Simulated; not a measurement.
**AlPN (quartet): SPW92, PBE, r2SCAN, PBE0, B3LYP over vertical spin and charge gaps and displaced geometries, cc-pVDZ**

How well do these functionals follow the top wave-function level for AlPN (quartet) over vertical spin and charge gaps and displaced geometries?

Method: cc-pVDZ, all electrons in the functionals; program: unnamed code, Gaussian basis.

The runs, in order: SPW92, PBE, r2SCAN, PBE0, B3LYP, at charge 0, quartet; charge 0, doublet; charge 0, sextet; charge 1, triplet; charge 1, quintet; displaced geometry v1; displaced geometry v2 (not every functional at every point).

43 further runs of the same task are left out: 17 for a known fault of the program, 10 that didn't finish, 16 set aside as unsound or not needed.

### Step 1. The system

The geometry is a PBE0/def2-TZVP stationary point (not a proven minimum).

3 atoms, charge 0, spin multiplicity 4.

Atoms are counted from 1 here; the program's logs count them from 0.

Bond lengths: Al1–P2 2.360 Å, Al1–N3 1.763 Å, P2–N3 1.687 Å. Angles: P2–Al1–N3 45.5°, Al1–P2–N3 48.2°, Al1–N3–P2 86.3°.

No dispersion term is added. B3LYP takes the VWN-RPA correlation.

The geometry shown and the zero of energy belong to the point charge 0, quartet. The yardstick, UCCSD(T), and other wave-function levels (R restricted, U unrestricted, valence and pair active spaces) come from earlier runs.

### Step 2. SPW92, charge 0, quartet

Input file in.yaml:

```yaml
crystal:
  periodic: [false, false, false]
  atoms:
    - {symbol: Al, position_ang: [0.000000, 0.253448, 1.254324]}
    - {symbol: P, position_ang: [0.000000, 0.237157, -1.105408]}
    - {symbol: N, position_ang: [0.000000, -1.012664, 0.028204]}
basis:
  gaussian: {orbitals: cc-pVDZ}
magnetization: {spin_polarized: true, initial_magnetization: 3}
hamiltonian: {xc: {name: SPW92}}
```

The run is started by

```console
$ dft run in.yaml --threads 1 --pin off --events-out ev --progress --plain --max-ram 2393MiB
```

Standard output, shortened:

```text
Functional definition: SPW92
  name "SPW92"
  cite "Dirac, Proc. Camb. Phil. Soc. 26, 376 (1930) doi:10.1017/S0305004100016108"
  cite "Slater, Phys. Rev. 81, 385 (1951) doi:10.1103/PhysRev.81.385"
  cite "Perdew & Wang, Phys. Rev. B 45, 13244 (1992) doi:10.1103/PhysRevB.45.13244"
[...]
510 factors; integrals over basis functions are off by at most 9.7e-4 eV
[...]
mean field -17297.61117604 eV, -635.6754859774 hartree, gradient 4.8e-5 eV, S^2 3.753727; 8 other end points of the search recorded, 0 dependent functions left out
reference -17297.61120362 eV, -635.6754869911 hartree; 19, 16 occupied and 31, 34 virtual orbitals, 510 factors
Total energy: -17297.61120362 eV, -635.6754869911 hartree
```

Wall time 3.3 s (1 thread of Arm Neoverse V1, shared host).

From the report: ⟨S²⟩ of the determinant 3.754 (pure quartet: 3.75).

### Step 3. SPW92, displaced geometry v2

Input file in.yaml:

```yaml
crystal:
  periodic: [false, false, false]
  atoms:
    - {symbol: Al, position_ang: [0.088143, 0.254525, 1.248670]}
    - {symbol: P, position_ang: [-0.076732, 0.246608, -1.099469]}
    - {symbol: N, position_ang: [-0.000111, -1.035637, 0.025963]}
basis:
  gaussian: {orbitals: cc-pVDZ}
magnetization: {spin_polarized: true, initial_magnetization: 3}
hamiltonian: {xc: {name: SPW92}}
```

Launched as before.

Standard output, shortened:

```text
Functional definition: SPW92
  name "SPW92"
  cite "Dirac, Proc. Camb. Phil. Soc. 26, 376 (1930) doi:10.1017/S0305004100016108"
  cite "Slater, Phys. Rev. 81, 385 (1951) doi:10.1103/PhysRev.81.385"
  cite "Perdew & Wang, Phys. Rev. B 45, 13244 (1992) doi:10.1103/PhysRevB.45.13244"
[...]
510 factors; integrals over basis functions are off by at most 9.6e-4 eV
[...]
mean field -17297.62867069 eV, -635.6761288941 hartree, gradient 3.8e-5 eV, S^2 3.754299; 8 other end points of the search recorded, 0 dependent functions left out
reference -17297.62869825 eV, -635.6761299068 hartree; 19, 16 occupied and 31, 34 virtual orbitals, 510 factors
Total energy: -17297.62869825 eV, -635.6761299068 hartree
```

Run time: 3.1 s. Hardware: 1 thread of Arm Neoverse V1, shared host.

From the report: ⟨S²⟩ of the determinant 3.754 (pure quartet: 3.75).

From charge 0, quartet: -0.017 eV.

### Step 4. PBE, charge 0, quartet

Input file in.yaml:

```yaml
crystal:
  periodic: [false, false, false]
  atoms:
    - {symbol: Al, position_ang: [0.000000, 0.253448, 1.254324]}
    - {symbol: P, position_ang: [0.000000, 0.237157, -1.105408]}
    - {symbol: N, position_ang: [0.000000, -1.012664, 0.028204]}
basis:
  gaussian: {orbitals: cc-pVDZ}
magnetization: {spin_polarized: true, initial_magnetization: 3}
hamiltonian: {xc: {name: PBE}}
output: {orbitals: {seedname: orbitals}}
```

Same command.

Standard output, shortened:

```text
Functional definition: PBE
  name "PBE"
  cite "Perdew, Burke & Ernzerhof, Phys. Rev. Lett. 77, 3865 (1996) doi:10.1103/PhysRevLett.77.3865"
  parent pbe
[...]
510 factors; integrals over basis functions are off by at most 9.7e-4 eV
[...]
mean field -17362.98209069 eV, -638.0778227810 hartree, gradient 3.9e-5 eV, S^2 3.755981; 8 other end points of the search recorded, 0 dependent functions left out
reference -17362.98212188 eV, -638.0778239272 hartree; 19, 16 occupied and 31, 34 virtual orbitals, 510 factors
Total energy: -17362.98212188 eV, -638.0778239272 hartree
```

It took 6.5 s on 1 thread of Arm Neoverse V1, shared host.

From the report: ⟨S²⟩ of the determinant 3.756 (pure quartet: 3.75).

### Step 5. PBE, charge 0, doublet

in.yaml, as its differences from that of step 4:

```diff
@@ -8,3 +8,3 @@
   gaussian: {orbitals: cc-pVDZ}
-magnetization: {spin_polarized: true, initial_magnetization: 3}
+magnetization: {spin_polarized: true, initial_magnetization: 1}
 hamiltonian: {xc: {name: PBE}}
```

Same command.

Standard output, shortened:

```text
Functional definition: PBE
  name "PBE"
  cite "Perdew, Burke & Ernzerhof, Phys. Rev. Lett. 77, 3865 (1996) doi:10.1103/PhysRevLett.77.3865"
  parent pbe
[...]
510 factors; integrals over basis functions are off by at most 9.7e-4 eV
[...]
mean field -17364.08067254 eV, -638.1181949193 hartree, gradient 8.0e-6 eV, S^2 0.754474; 14 other end points of the search recorded, 0 dependent functions left out
reference -17364.08070151 eV, -638.1181959840 hartree; 18, 17 occupied and 32, 33 virtual orbitals, 510 factors
Total energy: -17364.08070151 eV, -638.1181959840 hartree
```

Run time: 8.5 s. Hardware: 1 thread of Arm Neoverse V1, shared host.

From the report: ⟨S²⟩ of the determinant 0.754 (pure doublet: 0.75).

From charge 0, quartet: -1.099 eV.

### Step 6. PBE, charge 0, sextet

in.yaml, as its differences from that of step 5:

```diff
@@ -8,3 +8,3 @@
   gaussian: {orbitals: cc-pVDZ}
-magnetization: {spin_polarized: true, initial_magnetization: 1}
+magnetization: {spin_polarized: true, initial_magnetization: 5}
 hamiltonian: {xc: {name: PBE}}
```

Same command.

Standard output, shortened:

```text
Functional definition: PBE
  name "PBE"
  cite "Perdew, Burke & Ernzerhof, Phys. Rev. Lett. 77, 3865 (1996) doi:10.1103/PhysRevLett.77.3865"
  parent pbe
[...]
510 factors; integrals over basis functions are off by at most 9.7e-4 eV
[...]
mean field -17358.56092658 eV, -637.9153479967 hartree, gradient 1.2e-5 eV, S^2 8.756338; 11 other end points of the search recorded, 0 dependent functions left out
reference -17358.56095952 eV, -637.9153492070 hartree; 20, 15 occupied and 30, 35 virtual orbitals, 510 factors
Total energy: -17358.56095952 eV, -637.9153492070 hartree
```

It took 9 s on 1 thread of Arm Neoverse V1, shared host.

From the report: ⟨S²⟩ of the determinant 8.756 (pure sextet: 8.75).

From charge 0, quartet: +4.421 eV.

### Step 7. PBE, charge 1, triplet

in.yaml, as its differences from that of step 6:

```diff
@@ -8,3 +8,4 @@
   gaussian: {orbitals: cc-pVDZ}
-magnetization: {spin_polarized: true, initial_magnetization: 5}
+total_charge: 1
+magnetization: {spin_polarized: true, initial_magnetization: 2}
 hamiltonian: {xc: {name: PBE}}
```

The command is unchanged.

Standard output, shortened:

```text
Functional definition: PBE
  name "PBE"
  cite "Perdew, Burke & Ernzerhof, Phys. Rev. Lett. 77, 3865 (1996) doi:10.1103/PhysRevLett.77.3865"
  parent pbe
[...]
510 factors; integrals over basis functions are off by at most 9.7e-4 eV
[...]
mean field -17356.17365777 eV, -637.8276174861 hartree, gradient 4.1e-5 eV, S^2 2.003529; 2 other end points of the search recorded, 0 dependent functions left out
reference -17356.17369037 eV, -637.8276186839 hartree; 18, 16 occupied and 32, 34 virtual orbitals, 510 factors
Total energy: -17356.17369037 eV, -637.8276186839 hartree
```

It took 3 s on 1 thread of Arm Neoverse V1, shared host.

From the report: ⟨S²⟩ of the determinant 2.004 (pure triplet: 2.00).

From charge 0, quartet: +6.808 eV.

### Step 8. PBE, charge 1, quintet

in.yaml, as its differences from that of step 7:

```diff
@@ -9,3 +9,3 @@
 total_charge: 1
-magnetization: {spin_polarized: true, initial_magnetization: 2}
+magnetization: {spin_polarized: true, initial_magnetization: 4}
 hamiltonian: {xc: {name: PBE}}
```

Same command.

Standard output, shortened:

```text
Functional definition: PBE
  name "PBE"
  cite "Perdew, Burke & Ernzerhof, Phys. Rev. Lett. 77, 3865 (1996) doi:10.1103/PhysRevLett.77.3865"
  parent pbe
[...]
510 factors; integrals over basis functions are off by at most 9.7e-4 eV
[...]
mean field -17352.85325846 eV, -637.7055950620 hartree, gradient 5.5e-6 eV, S^2 6.007659; 5 other end points of the search recorded, 0 dependent functions left out
reference -17352.85329202 eV, -637.7055962954 hartree; 19, 15 occupied and 31, 35 virtual orbitals, 510 factors
Total energy: -17352.85329202 eV, -637.7055962954 hartree
```

Wall time 4.5 s (1 thread of Arm Neoverse V1, shared host).

From the report: ⟨S²⟩ of the determinant 6.008 (pure quintet: 6.00).

From charge 0, quartet: +10.129 eV.

### Step 9. PBE, displaced geometry v1

Input file in.yaml:

```yaml
crystal:
  periodic: [false, false, false]
  atoms:
    - {symbol: Al, position_ang: [-0.008815, 0.251994, 1.269590]}
    - {symbol: P, position_ang: [-0.009648, 0.219561, -1.101295]}
    - {symbol: N, position_ang: [0.038316, -0.970950, -0.010297]}
basis:
  gaussian: {orbitals: cc-pVDZ}
magnetization: {spin_polarized: true, initial_magnetization: 3}
hamiltonian: {xc: {name: PBE}}
output: {orbitals: {seedname: orbitals}}
```

Same command.

Standard output, shortened:

```text
Functional definition: PBE
  name "PBE"
  cite "Perdew, Burke & Ernzerhof, Phys. Rev. Lett. 77, 3865 (1996) doi:10.1103/PhysRevLett.77.3865"
  parent pbe
[...]
510 factors; integrals over basis functions are off by at most 1.0e-3 eV
[...]
mean field -17362.82982625 eV, -638.0722271659 hartree, gradient 2.3e-5 eV, S^2 3.754041; 7 other end points of the search recorded, 0 dependent functions left out
reference -17362.82985832 eV, -638.0722283446 hartree; 19, 16 occupied and 31, 34 virtual orbitals, 510 factors
Total energy: -17362.82985832 eV, -638.0722283446 hartree
```

Run time: 6.5 s. Hardware: 1 thread of Arm Neoverse V1, shared host.

From the report: ⟨S²⟩ of the determinant 3.754 (pure quartet: 3.75).

From charge 0, quartet: +0.152 eV.

### Step 10. PBE, displaced geometry v2

Input file in.yaml:

```yaml
crystal:
  periodic: [false, false, false]
  atoms:
    - {symbol: Al, position_ang: [0.088143, 0.254525, 1.248670]}
    - {symbol: P, position_ang: [-0.076732, 0.246608, -1.099469]}
    - {symbol: N, position_ang: [-0.000111, -1.035637, 0.025963]}
basis:
  gaussian: {orbitals: cc-pVDZ}
magnetization: {spin_polarized: true, initial_magnetization: 3}
hamiltonian: {xc: {name: PBE}}
output: {orbitals: {seedname: orbitals}}
```

The command is unchanged.

Standard output, shortened:

```text
Functional definition: PBE
  name "PBE"
  cite "Perdew, Burke & Ernzerhof, Phys. Rev. Lett. 77, 3865 (1996) doi:10.1103/PhysRevLett.77.3865"
  parent pbe
[...]
510 factors; integrals over basis functions are off by at most 9.6e-4 eV
[...]
mean field -17363.01384954 eV, -638.0789898973 hartree, gradient 3.4e-5 eV, S^2 3.756895; 9 other end points of the search recorded, 0 dependent functions left out
reference -17363.01388059 eV, -638.0789910381 hartree; 19, 16 occupied and 31, 34 virtual orbitals, 510 factors
Total energy: -17363.01388059 eV, -638.0789910381 hartree
```

Wall time 6.5 s (1 thread of Arm Neoverse V1, shared host).

From the report: ⟨S²⟩ of the determinant 3.757 (pure quartet: 3.75).

From charge 0, quartet: -0.032 eV.

### Step 11. r2SCAN, charge 0, quartet

Input file in.yaml:

```yaml
crystal:
  periodic: [false, false, false]
  atoms:
    - {symbol: Al, position_ang: [0.000000, 0.253448, 1.254324]}
    - {symbol: P, position_ang: [0.000000, 0.237157, -1.105408]}
    - {symbol: N, position_ang: [0.000000, -1.012664, 0.028204]}
basis:
  gaussian: {orbitals: cc-pVDZ}
magnetization: {spin_polarized: true, initial_magnetization: 3}
hamiltonian: {xc: {name: r2SCAN}}
output: {forces: true}
```

The command is unchanged.

Standard output:

```text
Functional definition: r2SCAN
  name "r2SCAN"
  cite "Furness, Kaplan, Ning, Perdew & Sun, J. Phys. Chem. Lett. 11, 8208 (2020) doi:10.1021/acs.jpclett.0c02405"
  cite "Furness, Kaplan, Ning, Perdew & Sun, J. Phys. Chem. Lett. 11, 9248 (2020) doi:10.1021/acs.jpclett.0c03077"
  parent r2scan
  parameter k0 = 0.174
  parameter k1 = 0.065
  parameter a1 = 4.9479
  exchange = r2scan_x(k0 = k0, k1 = k1, a1 = a1)
  correlation = r2scan_c
510 factors; integrals over basis functions are off by at most 9.7e-4 eV
mean field evaluation 1: about -17359.3613 eV, gradient 4.8e1 eV
mean field evaluation 2: about -17242.5106 eV, gradient 1.1e2 eV
mean field evaluation 4: about -17369.6144 eV, gradient 1.0e1 eV
mean field evaluation 8: about -17370.4185 eV, gradient 2.1e-1 eV
mean field evaluation 16: about -17370.4201 eV, gradient 7.6e-4 eV
mean field evaluation 32: about -17369.2487 eV, gradient 2.3e0 eV
mean field -17370.42010767 eV, -638.3511648634 hartree, gradient 2.1e-5 eV, S^2 3.768477; 1 other end points of the search recorded, 0 dependent functions left out
the calculation of the forces begins
reference -17370.42011985 eV, -638.3511653109 hartree; 19, 16 occupied and 31, 34 virtual orbitals, 510 factors
Total energy: -17370.42011985 eV, -638.3511653109 hartree
Atom 0 at     0.000000     0.253448     1.254324 Å, force     0.000000     0.444109     0.786221 eV/Å
Atom 1 at     0.000000     0.237157    -1.105408 Å, force     0.000000     0.783136    -1.071102 eV/Å
Atom 2 at     0.000000    -1.012664     0.028204 Å, force     0.000000    -1.227245     0.284881 eV/Å
Dipole moment:     0.000000     0.368803     0.676270 e Å
```

Wall time 6.5 s (1 thread of Arm Neoverse V1, shared host).

From the report: ⟨S²⟩ of the determinant 3.768 (pure quartet: 3.75).

### Step 12. r2SCAN, charge 0, doublet

in.yaml, as its differences from that of step 11:

```diff
@@ -8,4 +8,3 @@
   gaussian: {orbitals: cc-pVDZ}
-magnetization: {spin_polarized: true, initial_magnetization: 3}
+magnetization: {spin_polarized: true, initial_magnetization: 1}
 hamiltonian: {xc: {name: r2SCAN}}
-output: {forces: true}
```

The command is unchanged.

Standard output, shortened:

```text
Functional definition: r2SCAN
  name "r2SCAN"
  cite "Furness, Kaplan, Ning, Perdew & Sun, J. Phys. Chem. Lett. 11, 8208 (2020) doi:10.1021/acs.jpclett.0c02405"
  cite "Furness, Kaplan, Ning, Perdew & Sun, J. Phys. Chem. Lett. 11, 9248 (2020) doi:10.1021/acs.jpclett.0c03077"
  parent r2scan
[...]
510 factors; integrals over basis functions are off by at most 9.7e-4 eV
[...]
mean field -17371.26691506 eV, -638.3822844610 hartree, gradient 1.7e-5 eV, S^2 0.764515; 16 other end points of the search recorded, 0 dependent functions left out
reference -17371.26692575 eV, -638.3822848538 hartree; 18, 17 occupied and 32, 33 virtual orbitals, 510 factors
Total energy: -17371.26692575 eV, -638.3822848538 hartree
```

Wall time 24 s (1 thread of Arm Neoverse V1, shared host).

From the report: ⟨S²⟩ of the determinant 0.765 (pure doublet: 0.75).

From charge 0, quartet: -0.847 eV.

### Step 13. r2SCAN, charge 0, sextet

in.yaml, as its differences from that of step 12:

```diff
@@ -8,3 +8,4 @@
   gaussian: {orbitals: cc-pVDZ}
-magnetization: {spin_polarized: true, initial_magnetization: 1}
+magnetization: {spin_polarized: true, initial_magnetization: 5}
 hamiltonian: {xc: {name: r2SCAN}}
+output: {forces: true}
```

Launched as before.

Standard output:

```text
Functional definition: r2SCAN
  name "r2SCAN"
  cite "Furness, Kaplan, Ning, Perdew & Sun, J. Phys. Chem. Lett. 11, 8208 (2020) doi:10.1021/acs.jpclett.0c02405"
  cite "Furness, Kaplan, Ning, Perdew & Sun, J. Phys. Chem. Lett. 11, 9248 (2020) doi:10.1021/acs.jpclett.0c03077"
  parent r2scan
  parameter k0 = 0.174
  parameter k1 = 0.065
  parameter a1 = 4.9479
  exchange = r2scan_x(k0 = k0, k1 = k1, a1 = a1)
  correlation = r2scan_c
510 factors; integrals over basis functions are off by at most 9.7e-4 eV
mean field evaluation 1: about -17359.5331 eV, gradient 3.6e1 eV
mean field evaluation 2: about -17295.4880 eV, gradient 9.5e1 eV
mean field evaluation 4: about -17365.6038 eV, gradient 6.3e0 eV
mean field evaluation 8: about -17365.8764 eV, gradient 2.8e-1 eV
mean field evaluation 16: about -17365.8770 eV, gradient 1.8e-4 eV
mean field evaluation 32: about -17366.2702 eV, gradient 1.6e-5 eV
mean field -17366.27024189 eV, -638.1986601087 hartree, gradient 1.0e-5 eV, S^2 8.765056; 7 other end points of the search recorded, 0 dependent functions left out
the calculation of the forces begins
reference -17366.27025430 eV, -638.1986605648 hartree; 20, 15 occupied and 30, 35 virtual orbitals, 510 factors
Total energy: -17366.27025430 eV, -638.1986605648 hartree
Atom 0 at     0.000000     0.253448     1.254324 Å, force     0.000000     2.906162     4.572121 eV/Å
Atom 1 at     0.000000     0.237157    -1.105408 Å, force     0.000000     2.235917    -3.808687 eV/Å
Atom 2 at     0.000000    -1.012664     0.028204 Å, force    -0.000000    -5.142079    -0.763434 eV/Å
Dipole moment:     0.000000     0.078274    -0.060085 e Å
```

Run time: 14 s. Hardware: 1 thread of Arm Neoverse V1, shared host.

From the report: ⟨S²⟩ of the determinant 8.765 (pure sextet: 8.75).

From charge 0, quartet: +4.150 eV.

### Step 14. r2SCAN, charge 1, triplet

in.yaml, as its differences from that of step 13:

```diff
@@ -8,4 +8,4 @@
   gaussian: {orbitals: cc-pVDZ}
-magnetization: {spin_polarized: true, initial_magnetization: 5}
+total_charge: 1
+magnetization: {spin_polarized: true, initial_magnetization: 2}
 hamiltonian: {xc: {name: r2SCAN}}
-output: {forces: true}
```

Same command.

Standard output, shortened:

```text
Functional definition: r2SCAN
  name "r2SCAN"
  cite "Furness, Kaplan, Ning, Perdew & Sun, J. Phys. Chem. Lett. 11, 8208 (2020) doi:10.1021/acs.jpclett.0c02405"
  cite "Furness, Kaplan, Ning, Perdew & Sun, J. Phys. Chem. Lett. 11, 9248 (2020) doi:10.1021/acs.jpclett.0c03077"
  parent r2scan
[...]
510 factors; integrals over basis functions are off by at most 9.7e-4 eV
[...]
mean field -17363.46371791 eV, -638.0955222547 hartree, gradient 7.9e-5 eV, S^2 2.008712; 2 other end points of the search recorded, 0 dependent functions left out
reference -17363.46373056 eV, -638.0955227196 hartree; 18, 16 occupied and 32, 34 virtual orbitals, 510 factors
Total energy: -17363.46373056 eV, -638.0955227196 hartree
```

Wall time 8 s (1 thread of Arm Neoverse V1, shared host).

From the report: ⟨S²⟩ of the determinant 2.009 (pure triplet: 2.00).

From charge 0, quartet: +6.956 eV.

### Step 15. r2SCAN, charge 1, quintet

in.yaml, as its differences from that of step 14:

```diff
@@ -9,3 +9,4 @@
 total_charge: 1
-magnetization: {spin_polarized: true, initial_magnetization: 2}
+magnetization: {spin_polarized: true, initial_magnetization: 4}
 hamiltonian: {xc: {name: r2SCAN}}
+output: {forces: true}
```

Same command.

Standard output:

```text
Functional definition: r2SCAN
  name "r2SCAN"
  cite "Furness, Kaplan, Ning, Perdew & Sun, J. Phys. Chem. Lett. 11, 8208 (2020) doi:10.1021/acs.jpclett.0c02405"
  cite "Furness, Kaplan, Ning, Perdew & Sun, J. Phys. Chem. Lett. 11, 9248 (2020) doi:10.1021/acs.jpclett.0c03077"
  parent r2scan
  parameter k0 = 0.174
  parameter k1 = 0.065
  parameter a1 = 4.9479
  exchange = r2scan_x(k0 = k0, k1 = k1, a1 = a1)
  correlation = r2scan_c
510 factors; integrals over basis functions are off by at most 9.7e-4 eV
mean field evaluation 1: about -17337.5214 eV, gradient 6.8e1 eV
mean field evaluation 2: about -17200.7568 eV, gradient 1.1e2 eV
mean field evaluation 4: about -17359.2885 eV, gradient 1.2e1 eV
mean field evaluation 8: about -17360.3819 eV, gradient 3.8e-1 eV
mean field evaluation 16: about -17360.3833 eV, gradient 1.8e-4 eV
mean field evaluation 32: about -17360.2776 eV, gradient 2.4e-6 eV
mean field -17360.38334996 eV, -637.9823208205 hartree, gradient 4.4e-6 eV, S^2 6.018396; 4 other end points of the search recorded, 0 dependent functions left out
the calculation of the forces begins
reference -17360.38336251 eV, -637.9823212818 hartree; 19, 15 occupied and 31, 35 virtual orbitals, 510 factors
Total energy: -17360.38336251 eV, -637.9823212818 hartree
Atom 0 at     0.000000     0.253448     1.254324 Å, force     0.000000     1.642634     2.445765 eV/Å
Atom 1 at     0.000000     0.237157    -1.105408 Å, force    -0.000000     0.498503    -1.318314 eV/Å
Atom 2 at     0.000000    -1.012664     0.028204 Å, force    -0.000000    -2.141137    -1.127452 eV/Å
Dipole moment:     0.000000     0.398221     0.557041 e Å
```

It took 14 s on 1 thread of Arm Neoverse V1, shared host.

From the report: ⟨S²⟩ of the determinant 6.018 (pure quintet: 6.00).

From charge 0, quartet: +10.037 eV.

### Step 16. r2SCAN, displaced geometry v1

Input file in.yaml:

```yaml
crystal:
  periodic: [false, false, false]
  atoms:
    - {symbol: Al, position_ang: [-0.008815, 0.251994, 1.269590]}
    - {symbol: P, position_ang: [-0.009648, 0.219561, -1.101295]}
    - {symbol: N, position_ang: [0.038316, -0.970950, -0.010297]}
basis:
  gaussian: {orbitals: cc-pVDZ}
magnetization: {spin_polarized: true, initial_magnetization: 3}
hamiltonian: {xc: {name: r2SCAN}}
```

The command is unchanged.

Standard output, shortened:

```text
Functional definition: r2SCAN
  name "r2SCAN"
  cite "Furness, Kaplan, Ning, Perdew & Sun, J. Phys. Chem. Lett. 11, 8208 (2020) doi:10.1021/acs.jpclett.0c02405"
  cite "Furness, Kaplan, Ning, Perdew & Sun, J. Phys. Chem. Lett. 11, 9248 (2020) doi:10.1021/acs.jpclett.0c03077"
  parent r2scan
[...]
510 factors; integrals over basis functions are off by at most 1.0e-3 eV
[...]
mean field -17370.28172721 eV, -638.3460794751 hartree, gradient 1.5e-5 eV, S^2 3.762779; 6 other end points of the search recorded, 0 dependent functions left out
reference -17370.28173958 eV, -638.3460799297 hartree; 19, 16 occupied and 31, 34 virtual orbitals, 510 factors
Total energy: -17370.28173958 eV, -638.3460799297 hartree
```

It took 11 s on 1 thread of Arm Neoverse V1, shared host.

From the report: ⟨S²⟩ of the determinant 3.763 (pure quartet: 3.75).

From charge 0, quartet: +0.138 eV.

[end of part 1 of 3]
